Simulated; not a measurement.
# InAs: computed property card

InAs:
```yaml
crystal:
  lattice:
    - [0.00000, 3.09323, 3.09323]
    - [3.09323, 0.00000, 3.09323]
    - [3.09323, 3.09323, 0.00000]
  atoms:
    - { symbol: As, position: [0.75000, 0.75000, 0.75000] }
    - { symbol: In, position: [0.00000, 0.00000, 0.00000] }
```

Space group F-43m (No. 216), zinc blende; conventional cell a = b = c = 6.186 Å, α = β = γ = 90.00°.

Method: DFT-PBE with PAW potentials. Structure relaxed to zero pressure with the same functional. Other levels are named where they apply.

**Cell and energy**

```
Item                                                           Value
-----------------------------------------------------  -------------
Volume per atom                                             29.60 Å³
Density                                                   5.32 g/cm³
Formation energy from the elements (no fitted shifts)  -0.24 eV/atom
```

**Electronic structure**

```
Property                                                                                                    Value
------------------------------------  ---------------------------------------------------------------------------
Electronic character                  no gap, with almost no states at the Fermi level (zero-gap or semimetallic)
Density of states at the Fermi level                                 0.00 states/eV per atom (mean over ±0.08 eV)
HSE06 gap on the PBE cell                 0.14 eV (a hybrid on a coarse mesh can open a false gap in a semimetal)
Gap with spin–orbit coupling                                                                      none (metallic)
```

**Mechanics**

```
Item                                                                          Result
--------------------------------------------  --------------------------------------
Bulk modulus (Birch–Murnaghan fit)                                          484 kbar
Pressure derivative B′                                                           4.8
Elastic constants (relaxed ions, GPa)             C11 = 70.7, C12 = 37.3, C44 = 33.4
Mechanical stability                          stable (all eigenvalues of C positive)
Hill bulk and shear moduli                                         48.4 and 25.3 GPa
Young's modulus                                                             64.6 GPa
Poisson's ratio                                                                 0.28
Debye temperature from the elastic constants                                   234 K
```

**Phonons**

```
Property                                                Value
-------------------------------  ----------------------------
Highest zone-centre frequency                        24.7 meV
Zone-centre stability                  no imaginary mode at Γ
Dynamical stability on the path  stable (no imaginary branch)
Zero-point energy                               25.3 meV/atom
Vibrational entropy at 300 K          40.2 J/(K·mol of atoms)
```

**Charges**

```
Item                          Value
-------------  --------------------
Bader charges  As -0.74, In +0.74 e
```

Measured values beside these (the calculation is for a static lattice, so differences also hold thermal and zero-point effects unless the basis says static lattice):

| quantity | measured | PBE | basis and source |
|---|---|---|---|
| gap (eV) | 0.44 | 0.00 (0.00 with spin–orbit coupling) | E0, Γ; static lattice; as given in arXiv:2302.06325 |
| a (Å) | 6.047 | 6.186 | static lattice; 0 K; static lattice: zero-point anharmonic expansion removed; as given in Daniel Mejia-Rodriguez, S. B. Trickey, Physical review. B. (2018), arXiv:1807.09216 |
| B₀ (GPa) | 58.6 | 48.4 | static lattice; 0 K; 0 K value with the zero-point phonon effect removed; as given in Daniel Mejia-Rodriguez, S. B. Trickey, Physical review. B. (2018), arXiv:1807.09216 |
| G_Hill (GPa) | 29.5 | 25.3 | temperature not stated; as given in Cormac Toher, Corey Oses, Jose J. Plata et al., Physical Review Materials (2017), arXiv:1611.05714 |
| C11 (GPa) | 83.3 | 70.7 | temperature not stated; as given in arXiv:1811.08464 |
| C12 (GPa) | 45.0 | 37.3 | temperature not stated; as given in M. Råsander, M. A. Moram, The Journal of Chemical Physics (2015), arXiv:1505.02379 |
| C44 (GPa) | 39.6 | 33.4 | temperature not stated; as given in arXiv:1811.08464 |
| ω_TO (cm⁻¹) | 217 | 199 | room temperature; as given in arXiv:1704.04770 |
| ΔH_f (eV/atom) | -0.31 | -0.24 | room temperature; 298 K; as given in Yubo Zhang, Daniil A. Kitchaev, Julia Yang et al., npj Computational Materials (2018), doi:10.1038/s41524-018-0065-z |

The PBE relaxation kept the symmetry of its start. As this level gives no gap, shear constants depend on the k-mesh and smearing (Fermi–Dirac, 0.1 eV here). As this level gives no gap, phonon frequencies hold no LO–TO term and depend on the k-mesh and smearing (Fermi–Dirac, 0.1 eV here). The references are the lowest solids computed at this level, not always the standard phases. Scalar-relativistic: spin–orbit coupling is off unless named, which matters more the heavier the elements.

Potentials: the later of the program's two PAW sets.
